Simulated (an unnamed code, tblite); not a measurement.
Ladder of methods for the c axis length of tetradymite Bi2Se3

Reference value: 28.636 Å (measured, temperature not stated, no zero-point or thermal correction; as tabulated in Luo et al. (2012), arXiv:1308.1523).

| level (code) | value (Å) | difference (%) |
|---|---|---|
| GFN1-xTB (tblite) | 27.365 | -4.44 |
| PBE (unnamed code) | 31.380 | +9.58 |
| PBE-D4 (unnamed code) | 28.426 | -0.73 |
| r²SCAN+rVV10 (unnamed code) | 29.288 | +2.28 |
| PBE0-D4 (unnamed code) | 28.618 | -0.06 |

The reference's temperature isn't stated, so close values are not ranked against it. Off by more than 1.75 %, or 2.45 % on the side where a correction would as a rule narrow the miss (bounds picked here): PBE (+9.58 %), GFN1-xTB (-4.44 %), r²SCAN+rVV10 (+2.28 %).

The measured value isn't corrected to a static lattice, so vibrations enter the comparison.  Density-functional levels without +SOC have no spin–orbit coupling. GFN1-xTB: the method was fitted mainly to molecules. GFN1-xTB: the run uses a supercell at the zone centre in place of a k mesh. PBE: for a layered or molecular solid the relaxed cell lies over 5 % above the published volume, where the minimum can be shallow. PBE: the cell comes from a level without a dispersion term, which matters for the spacing of layers, chains or molecules. Cutoffs and k meshes differ between the levels. The unnamed code's density-functional and Hartree–Fock values are scalar-relativistic unless marked +SOC, with PAW data made under PBE.

Differences are worked out from the printed values.

The unnamed code is a quantum-chemistry and plane-wave program.
